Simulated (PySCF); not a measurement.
PySCF input (M06-L/def2-TZVPD):

```python
from pyscf import gto, scf, dft

mol = gto.M(
    atom='''
    Si    0.01241810    0.02066246    1.21192572
    Si   -0.00991521    0.04867099   -1.12060913
    H    -1.20864940   -0.56547163    1.82210639
    H     1.21762135   -0.61946299    1.79894031
    H    -0.03689409   -1.31618260   -1.70716646
    H    -1.21053620    0.78404316   -1.58393597
    H     1.20341781    0.74640588   -1.60837640
    ''',
    basis='def2-tzvpd',
    charge=0,
    spin=1,
    verbose=4,
)

mf = dft.UKS(mol, xc='m06l').density_fit(auxbasis='def2-universal-jkfit')
mf.grids.level = 4
mf.conv_tol = 1e-9
mf.max_cycle = 100
mf.max_memory = 1500
mf.kernel()
if not mf.converged:
    mf = mf.newton()
    mf.kernel(mf.make_rdm1())
for _ in range(2):
    mo, _, stable, _ = mf.stability(return_status=True)
    if stable:
        break
    mf.kernel(mf.make_rdm1(mo, mf.mo_occ))
mf.analyze()
```

Output:

```
PySCF version 2.14.0

[INPUT] verbose = 4
[INPUT] num. atoms = 7
[INPUT] num. electrons = 33
[INPUT] charge = 0
[INPUT] spin (= nelec alpha-beta = 2S) = 1
[INPUT] symmetry False subgroup None
[INPUT] Mole.unit = angstrom
[INPUT] Symbol           X                Y                Z      unit          X                Y                Z       unit  Magmom
[INPUT]  1 Si     0.012418100000   0.020662460000   1.211925720000 AA    0.023466807987   0.039046390460   2.290207694116 Bohr   0.0
[INPUT]  2 Si    -0.009915210000   0.048670990000  -1.120609130000 AA   -0.018737031368   0.091974841311  -2.117644348387 Bohr   0.0
[INPUT]  3 H     -1.208649400000  -0.565471630000   1.822106390000 AA   -2.284016346620  -1.068586511911   3.443282046920 Bohr   0.0
[INPUT]  4 H      1.217621350000  -0.619462990000   1.798940310000 AA    2.300970874923  -1.170615395404   3.399504500340 Bohr   0.0
[INPUT]  5 H     -0.036894090000  -1.316182600000  -1.707166460000 AA   -0.069719725715  -2.487224643918  -3.226077058443 Bohr   0.0
[INPUT]  6 H     -1.210536200000   0.784043160000  -1.583935970000 AA   -2.287581881872   1.481626842239  -2.993205182147 Bohr   0.0
[INPUT]  7 H      1.203417810000   0.746405880000  -1.608376400000 AA    2.274130074324   1.410502690965  -3.039390901214 Bohr   0.0

nuclear repulsion = 82.6978128934254
number of shells = 55
number of NR pGTOs = 193
number of NR cGTOs = 131
basis = def2-tzvpd
ecp = {}

******** <class 'pyscf.df.df_jk.DFUKS'> ********
method = DFUKS
initial guess = minao
damping factor = 0
level_shift factor = 0
DIIS = <class 'pyscf.scf.diis.CDIIS'>
diis_start_cycle = 1
diis_space = 8
diis_damp = 0
SCF conv_tol = 1e-09
SCF conv_tol_grad = None
SCF max_cycles = 100
direct_scf = False
number electrons alpha = 17  beta = 16
XC library pyscf.dft.libxc version 7.1.2
    S. Lehtola, C. Steigemann, M. J. T. Oliveira, and M. A. L. Marques,  SoftwareX 7, 1–5 (2018)
XC functionals = m06l
    Y. Zhao and D. G. Truhlar,  J. Chem. Phys. 125, 194101 (2006)
    Y. Zhao and D. G. Truhlar,  J. Chem. Phys. 125, 194101 (2006)
    Y. Zhao and D. G. Truhlar,  Theor. Chem. Acc. 120, 215 (2008)
radial grids:
    Treutler-Ahlrichs [JCP 102, 346 (1995); DOI:10.1063/1.469408] (M4) radial grids

becke partition: Becke, JCP 88, 2547 (1988); DOI:10.1063/1.454033
pruning grids: <function nwchem_prune>
grids dens level: 4
symmetrized grids: False
atomic radii adjust function: <function treutler_atomic_radii_adjust>
small_rho_cutoff = 0
Set gradient conv threshold to 3.16228e-05
tot grids = 136376
init E= -581.683628111213
  alpha nocc = 17  HOMO = -0.183404868169704  LUMO = -0.0436702267096063
  beta  nocc = 16  HOMO = -0.318061350707303  LUMO = -0.183404868169708

[...]
  beta  nocc = 16  HOMO = -0.276432117685143  LUMO = -0.125490212155636
  HOMO = -0.192314880341  LUMO = -0.125490212156  gap/eV = 1.81839
Extra cycle  E= -581.94544011837  delta_E= -9.32e-12  |g|= 5.99e-06  |ddm|= 1.95e-05
converged SCF energy = -581.94544011837  <S^2> = 0.75538131  2S+1 = 2.0053741
uhf_internal: lowest eigs of H = [0.68775531 0.69992633 0.71074501]
<class 'pyscf.df.df_jk.DFUKS'> wavefunction is stable in the internal stability analysis
**** SCF Summaries ****
Total Energy =                        -581.945440118370470
Nuclear Repulsion Energy =              82.697812893425422
One-electron Energy =                 -970.143990503355326
Two-electron Energy =                  305.500737491559448
Two-electron Coulomb Energy =          349.197253125646910
DFT Exchange-Correlation Energy =      -43.696515634087476
HOMO-LUMO gap [eV] =                     1.818391841653190
**** MO energy ****
                             alpha | beta                alpha | beta
MO #1   energy= -65.8221325461882  | -65.818049585747   occ= 1 | 1
MO #2   energy= -65.8181091113331  | -65.8180184012083  occ= 1 | 1
MO #3   energy= -5.24043551477447  | -5.23813715529476  occ= 1 | 1
MO #4   energy= -5.23819551297795  | -5.23785719350534  occ= 1 | 1
MO #5   energy= -3.55367920234971  | -3.54713589242997  occ= 1 | 1
MO #6   energy= -3.54822819658656  | -3.5465401327442   occ= 1 | 1
MO #7   energy= -3.54815405773693  | -3.54651886147114  occ= 1 | 1
MO #8   energy= -3.54710174292336  | -3.54583277035707  occ= 1 | 1
MO #9   energy= -3.54660045209142  | -3.54581922399531  occ= 1 | 1
MO #10  energy= -3.54653099235624  | -3.54505017899874  occ= 1 | 1
MO #11  energy= -0.533390332704604 | -0.5214467381155   occ= 1 | 1
MO #12  energy= -0.468653331437411 | -0.452418075975846 occ= 1 | 1
MO #13  energy= -0.341061435799122 | -0.337481741310988 occ= 1 | 1
MO #14  energy= -0.330628786958876 | -0.326382401287793 occ= 1 | 1
MO #15  energy= -0.318749880070405 | -0.315887184972178 occ= 1 | 1
MO #16  energy= -0.286770452164955 | -0.276432117685143 occ= 1 | 1
MO #17  energy= -0.192314880341105 | -0.125490212155636 occ= 1 | 0
MO #18  energy= -0.00884000881593638 | -0.00805598184687106 occ= 0 | 0
MO #19  energy= 0.000821943031885373 | 0.00746311569827339 occ= 0 | 0
MO #20  energy= 0.00879132889084323 | 0.0126338749273953 occ= 0 | 0
MO #21  energy= 0.0184720228302221 | 0.0238493120600278 occ= 0 | 0
MO #22  energy= 0.0369271538816605 | 0.041931612461721  occ= 0 | 0
MO #23  energy= 0.0408682129329581 | 0.0426402074926154 occ= 0 | 0
MO #24  energy= 0.0549151507047743 | 0.0635985466968745 occ= 0 | 0
MO #25  energy= 0.0706709800018963 | 0.0735626990725493 occ= 0 | 0
MO #26  energy= 0.0896516440937889 | 0.0892955754121749 occ= 0 | 0
MO #27  energy= 0.0912924209611585 | 0.0925575088150691 occ= 0 | 0
MO #28  energy= 0.0969473308724474 | 0.0998280243118473 occ= 0 | 0
MO #29  energy= 0.10337706695149   | 0.107694369307289  occ= 0 | 0
MO #30  energy= 0.11314516620767   | 0.116367952236062  occ= 0 | 0
MO #31  energy= 0.114833216251508  | 0.120013406069304  occ= 0 | 0
MO #32  energy= 0.124726404617198  | 0.139484322567247  occ= 0 | 0
MO #33  energy= 0.152249780426118  | 0.15801891250972   occ= 0 | 0
MO #34  energy= 0.157803517014712  | 0.1658149927375    occ= 0 | 0
MO #35  energy= 0.170046167108021  | 0.175517158137609  occ= 0 | 0
MO #36  energy= 0.170650488298247  | 0.181334294661059  occ= 0 | 0
MO #37  energy= 0.17577615912595   | 0.192466529271973  occ= 0 | 0
MO #38  energy= 0.214810275856572  | 0.215912872794567  occ= 0 | 0
MO #39  energy= 0.216609130187753  | 0.228569407095749  occ= 0 | 0
MO #40  energy= 0.226071639514638  | 0.233407245130214  occ= 0 | 0
MO #41  energy= 0.230918274990086  | 0.237803414671043  occ= 0 | 0
MO #42  energy= 0.236637376623549  | 0.243064481777945  occ= 0 | 0
MO #43  energy= 0.241926536522721  | 0.248867910390925  occ= 0 | 0
MO #44  energy= 0.250843122890875  | 0.262603593301187  occ= 0 | 0
MO #45  energy= 0.256416639774477  | 0.2672616108649    occ= 0 | 0
MO #46  energy= 0.285664461126158  | 0.271606027102632  occ= 0 | 0
MO #47  energy= 0.295148245901187  | 0.292230032905241  occ= 0 | 0
MO #48  energy= 0.31144160299664   | 0.319660303445417  occ= 0 | 0
MO #49  energy= 0.318271114443963  | 0.324199106827556  occ= 0 | 0
MO #50  energy= 0.340429255398464  | 0.342661776685164  occ= 0 | 0
MO #51  energy= 0.357038200685043  | 0.356334450014484  occ= 0 | 0
MO #52  energy= 0.357644112255958  | 0.36630349032522   occ= 0 | 0
MO #53  energy= 0.373625588484453  | 0.383083708905627  occ= 0 | 0
MO #54  energy= 0.389048891490524  | 0.391560281905965  occ= 0 | 0
MO #55  energy= 0.39561475712206   | 0.397411415442967  occ= 0 | 0
MO #56  energy= 0.410996397939513  | 0.41174225163739   occ= 0 | 0
MO #57  energy= 0.42324693671683   | 0.418961714072377  occ= 0 | 0
MO #58  energy= 0.429236738328891  | 0.425947392900448  occ= 0 | 0
MO #59  energy= 0.429331688152407  | 0.436762132490012  occ= 0 | 0
MO #60  energy= 0.457787847554957  | 0.456229936209118  occ= 0 | 0
MO #61  energy= 0.459310994744618  | 0.471071476297319  occ= 0 | 0
MO #62  energy= 0.464498971827989  | 0.47301841444773   occ= 0 | 0
MO #63  energy= 0.476858526663101  | 0.477983728454613  occ= 0 | 0
MO #64  energy= 0.488792510713131  | 0.496382552508749  occ= 0 | 0
MO #65  energy= 0.517841920567586  | 0.519206097737959  occ= 0 | 0
MO #66  energy= 0.524313659879291  | 0.540892090161504  occ= 0 | 0
MO #67  energy= 0.570681189239576  | 0.565500252256388  occ= 0 | 0
MO #68  energy= 0.599923638794178  | 0.598467561381328  occ= 0 | 0
MO #69  energy= 0.609013013125828  | 0.618012378307718  occ= 0 | 0
MO #70  energy= 0.658376921749262  | 0.671157239035184  occ= 0 | 0
MO #71  energy= 0.699290997376554  | 0.699013810622521  occ= 0 | 0
MO #72  energy= 0.720767803583053  | 0.717011894488376  occ= 0 | 0
MO #73  energy= 0.740369152125702  | 0.737633782281579  occ= 0 | 0
MO #74  energy= 0.966776838667289  | 0.958898124710128  occ= 0 | 0
MO #75  energy= 0.970983757081887  | 0.9760008853426    occ= 0 | 0
MO #76  energy= 0.992577341164441  | 0.985171748467989  occ= 0 | 0
MO #77  energy= 0.99624225069908   | 0.999341728848222  occ= 0 | 0
MO #78  energy= 1.03722873463172   | 1.04822509109222   occ= 0 | 0
MO #79  energy= 1.04018145426276   | 1.05270019207684   occ= 0 | 0
MO #80  energy= 1.08805542633414   | 1.09787383372108   occ= 0 | 0
MO #81  energy= 1.10595755376138   | 1.10912671635247   occ= 0 | 0
MO #82  energy= 1.10831657567873   | 1.11258158359731   occ= 0 | 0
MO #83  energy= 1.12875352079044   | 1.12290230418216   occ= 0 | 0
MO #84  energy= 1.13759529852661   | 1.13943640676706   occ= 0 | 0
MO #85  energy= 1.14868192846315   | 1.14990340547165   occ= 0 | 0
MO #86  energy= 1.16449654923964   | 1.16472369640957   occ= 0 | 0
MO #87  energy= 1.18608756218084   | 1.18527579465804   occ= 0 | 0
MO #88  energy= 1.18815711665183   | 1.19272616375197   occ= 0 | 0
MO #89  energy= 1.20958781885265   | 1.21227842017227   occ= 0 | 0
MO #90  energy= 1.21744576043544   | 1.21544094018802   occ= 0 | 0
MO #91  energy= 1.23697470739935   | 1.24354779659982   occ= 0 | 0
MO #92  energy= 1.28381010621599   | 1.29118767107196   occ= 0 | 0
MO #93  energy= 1.31157886483875   | 1.32507503287253   occ= 0 | 0
MO #94  energy= 1.34560465764516   | 1.34570583567176   occ= 0 | 0
MO #95  energy= 1.40668441650291   | 1.39713573633087   occ= 0 | 0
MO #96  energy= 1.46733331520805   | 1.46083425763397   occ= 0 | 0
MO #97  energy= 1.53566973906037   | 1.53485399747344   occ= 0 | 0
MO #98  energy= 1.56002151555914   | 1.55804035171719   occ= 0 | 0
MO #99  energy= 1.57818765855415   | 1.5730998971777    occ= 0 | 0
MO #100 energy= 1.65112201724433   | 1.65159496870443   occ= 0 | 0
MO #101 energy= 1.65466338973248   | 1.66678446499823   occ= 0 | 0
MO #102 energy= 1.72521962575892   | 1.73005528240697   occ= 0 | 0
MO #103 energy= 1.9311307419197    | 1.91602539320867   occ= 0 | 0
MO #104 energy= 1.95936712580311   | 1.95829346898399   occ= 0 | 0
[...]
```

It need not be the lowest isomer of its formula.
